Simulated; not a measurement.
TiN (rock salt, Fm-3m), DFT-LDA with PAW potentials, all energies at zero smearing, with the estimated change up to a 700 eV cutoff added, with one set of potentials and settings (totals compare only within such a set). Cell of 2 atoms (1 Ti, 1 N): -2828.207 eV.

```
element                reference phase  E (eV/atom)
-------  -----------------------------  -----------
Ti         P6/mmm, 3 atoms in the cell   -2450.3338
N        P4_2/mnm, 4 atoms in the cell    -373.6525
```

Formation energy per atom, worked out: (-2828.207 − 1×(-2450.3338) − 1×(-373.6525))/2 = -2.110 eV/atom (-204 kJ per mol of atoms), at 0 K, without zero-point energy or fitted corrections.

Measured, for comparison: ΔH_f (eV/atom) -1.75 [room temperature; 298 K; sources disagree; as given in Rico Friedrich, Stefano Curtarolo, The Journal of Chemical Physics (2024), arXiv:2310.18187] against -2.11. The calculation is for a static lattice.

The cell was relaxed with LDA under the symmetry of its start. The run is not spin-polarised. The references are the lowest solids computed at this level, not always the standard phases (solids in place of the gases).

Potentials: the earlier of the program's two PAW sets. The files were generated under PBE; for other functionals the program regenerates the frozen cores, and for LDA and PBEsol the local potential too.
